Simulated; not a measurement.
According to plane-wave PAW PBEsol, AlRu in the CsCl type structure (Pm-3m) relaxes to a = 2.976 Å. Against the elements it lies at -60 kJ/mol of atoms, with no fitted shifts.

Electronic character: metallic (no gap). Gap from PBEsol with spin–orbit coupling: none (metallic).

The bulk modulus is 219 GPa. The relaxed-ion elastic constants in GPa are C11 = 340, C12 = 159, C44 = 136. The elastic constants imply a Debye temperature near 531 K. The highest mode at Γ lies at 321 cm⁻¹.

Measured, for comparison: ΔH_f (eV/atom) -0.64 [room temperature; 298 K; as given in Amanda Wang, Ryan Kingsbury, Matthew McDermott et al., Scientific Reports (2021), doi:10.1038/s41598-021-94550-5] against -0.63. The calculation is for a static lattice.

Symmetry was held in the PBEsol relaxation; of distortions, only those at the zone centre were tested. The run is not spin-polarised. As this level gives no gap, shear constants depend on the k-mesh and smearing (Fermi–Dirac, 0.1 eV here). As this level gives no gap, phonon frequencies hold no LO–TO term and depend on the k-mesh and smearing (Fermi–Dirac, 0.1 eV here). The references are the lowest solids computed at this level, not always the standard phases. Spin–orbit coupling is left out wherever it is not named.

Potentials: the earlier of the program's two PAW sets. The files were generated under PBE; for other functionals the program regenerates the frozen cores, and for LDA and PBEsol the local potential too.
